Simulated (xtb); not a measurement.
xtb input (GFN2-xTB):

```bash
xtb mol.xyz --gfn 2 --sp --chrg 0 --uhf 0
```
mol.xyz:
```
4

B     -0.00000000    -0.00000000     0.00000000
H     -1.14940675    -0.10568714    -0.28676459
H      0.42885717    -0.56396088     0.95528489
H      0.72054958     0.66964802    -0.66852031
```

Output:

```
           -------------------------------------------------
          |                Calculation Setup                |
           -------------------------------------------------

           -------------------------------------------------
          |                 G F N 2 - x T B                 |
           -------------------------------------------------

        Reference                      10.1021/acs.jctc.8b01176
      * Hamiltonian:
        H0-scaling (s, p, d)           1.850000    2.230000    2.230000
        zeta-weighting                 0.500000
      * Dispersion:
        s8                             2.700000
        a1                             0.520000
        a2                             5.000000
        s9                             5.000000
      * Repulsion:
        kExp                           1.500000    1.000000
        rExp                           1.000000
      * Coulomb:
        alpha                          2.000000
        third order                    shell-resolved
        anisotropic                    true
        a3                             3.000000
        a5                             4.000000
        cn-shift                       1.200000
        cn-exp                         4.000000
        max-rad                        5.000000

          ...................................................
          :                      SETUP                      :
          :.................................................:
          :  # basis functions                   7          :
          :  # atomic orbitals                   7          :
          :  # shells                            5          :
          :  # electrons                         6          :
          :  max. iterations                   250          :
          :  Hamiltonian                  GFN2-xTB          :
          :  restarted?                      false          :
          :  GBSA solvation                  false          :
          :  PC potential                    false          :
          :  electronic temp.          300.0000000     K    :
          :  accuracy                    1.0000000          :
          :  -> integral cutoff          0.2500000E+02      :
          :  -> integral neglect         0.1000000E-07      :
          :  -> SCF convergence          0.1000000E-05 Eh   :
          :  -> wf. convergence          0.1000000E-03 e    :
          :  Broyden damping             0.4000000          :
          :  net charge                          0          :
          :  unpaired electrons                  0          :
          ...................................................

 iter      E             dE          RMSdq      gap      omega  full diag
   1     -2.6323067 -0.263231E+01  0.130E+01    6.08       0.0  T
   2     -2.7642335 -0.131927E+00  0.925E+00    4.11       1.0  T
   3     -2.7688174 -0.458383E-02  0.347E+00    4.25       1.0  T
   4     -2.7690945 -0.277119E-03  0.417E-01    4.41       1.0  T
   5     -2.7688402  0.254301E-03  0.344E-01    4.53       1.0  T
   6     -2.7692180 -0.377772E-03  0.637E-02    4.44       1.0  T
   7     -2.7692263 -0.836561E-05  0.707E-03    4.45       7.1  T
   8     -2.7692265 -0.171753E-06  0.238E-03    4.45      21.0  T
   9     -2.7692265 -0.169764E-07  0.599E-04    4.45      83.5  T
  10     -2.7692265 -0.109066E-08  0.406E-06    4.45   12318.4  T

   *** convergence criteria satisfied after 10 iterations ***

         #    Occupation            Energy/Eh            Energy/eV
      -------------------------------------------------------------
         1        2.0000           -0.5055203             -13.7559
         2        2.0000           -0.4395394             -11.9605
         3        2.0000           -0.4395394             -11.9605 (HOMO)
         4                         -0.2760473              -7.5116 (LUMO)
         5                          0.2909208               7.9164
         6                          0.2909208               7.9164
         7                          0.3147088               8.5637
      -------------------------------------------------------------
                  HL-Gap            0.1634921 Eh            4.4488 eV
             Fermi-level           -0.3577933 Eh           -9.7361 eV

 SCC (total)                   0 d,  0 h,  0 min,  0.001 sec
 SCC setup                      ...        0 min,  0.000 sec (  6.361%)
 Dispersion                     ...        0 min,  0.000 sec (  1.991%)
 classical contributions        ...        0 min,  0.000 sec (  1.124%)
 integral evaluation            ...        0 min,  0.000 sec (  8.256%)
 iterations                     ...        0 min,  0.001 sec ( 61.858%)
 molecular gradient             ...        0 min,  0.000 sec ( 12.739%)
 printout                       ...        0 min,  0.000 sec (  7.131%)

         :::::::::::::::::::::::::::::::::::::::::::::::::::::
         ::                     SUMMARY                     ::
         :::::::::::::::::::::::::::::::::::::::::::::::::::::
         :: total energy              -2.739282323500 Eh    ::
         :: gradient norm              0.020149384598 Eh/a0 ::
         :: HOMO-LUMO gap              4.448845259272 eV    ::
         ::.................................................::
         :: SCC energy                -2.769226507884 Eh    ::
         :: -> isotropic ES            0.016784475143 Eh    ::
         :: -> anisotropic ES          0.005197561646 Eh    ::
         :: -> anisotropic XC         -0.000273974042 Eh    ::
         :: -> dispersion             -0.000591169201 Eh    ::
         :: repulsion energy           0.029944184384 Eh    ::
         :: add. restraining           0.000000000000 Eh    ::
         :: total charge              -0.000000000000 e     ::
         :::::::::::::::::::::::::::::::::::::::::::::::::::::

           -------------------------------------------------
          |                Property Printout                |
           -------------------------------------------------

    * Orbital Energies and Occupations

         #    Occupation            Energy/Eh            Energy/eV
      -------------------------------------------------------------
         1        2.0000           -0.5055203             -13.7559
         2        2.0000           -0.4395394             -11.9605
         3        2.0000           -0.4395394             -11.9605 (HOMO)
         4                         -0.2760473              -7.5116 (LUMO)
         5                          0.2909208               7.9164
         6                          0.2909208               7.9164
         7                          0.3147088               8.5637
      -------------------------------------------------------------
                  HL-Gap            0.1634921 Eh            4.4488 eV
             Fermi-level           -0.3577933 Eh           -9.7361 eV

     #   Z          covCN         q      C6AA      α(0)
     1   5 B        2.795     0.244    17.656     7.023
     2   1 H        0.932    -0.081     4.953     3.480
     3   1 H        0.932    -0.081     4.953     3.480
     4   1 H        0.932    -0.081     4.953     3.480

 Mol. C6AA /au·bohr⁶  :        118.251369
 Mol. C8AA /au·bohr⁸  :       2471.864730
 Mol. α(0) /au        :         17.462397

Wiberg/Mayer (AO) data.
largest (>0.10) Wiberg bond orders for each atom

 ---------------------------------------------------------------------------
     #   Z sym  total        # sym  WBO       # sym  WBO       # sym  WBO
 ---------------------------------------------------------------------------
     1   5 B    2.974 --     3 H    0.991     4 H    0.991     2 H    0.991
     2   1 H    0.993 --     1 B    0.991
     3   1 H    0.993 --     1 B    0.991
Note: The following floating-point exceptions are signalling: IEEE_DENORMAL
normal termination of xtb
     4   1 H    0.993 --     1 B    0.991
 ---------------------------------------------------------------------------

Topologies differ in total number of bonds
Writing topology from bond orders to xtbtopo.mol

molecular dipole:
                 x           y           z       tot (Debye)
 q only:        0.000      -0.000       0.000
   full:        0.000       0.000       0.000       0.000
molecular quadrupole (traceless):
                xx          xy          yy          xz          yz          zz
 q only:       -0.266      -0.158       0.278      -0.112       0.417      -0.012
  q+dip:        0.210       0.125      -0.220       0.089      -0.330       0.009
   full:       -0.724      -0.430       0.756      -0.306       1.136      -0.032

           -------------------------------------------------
          | TOTAL ENERGY               -2.739282323500 Eh   |
          | GRADIENT NORM               0.020149384598 Eh/α |
          | HOMO-LUMO GAP               4.448845259272 eV   |
           -------------------------------------------------

------------------------------------------------------------------------
------------------------------------------------------------------------
 total:
 SCF:
```
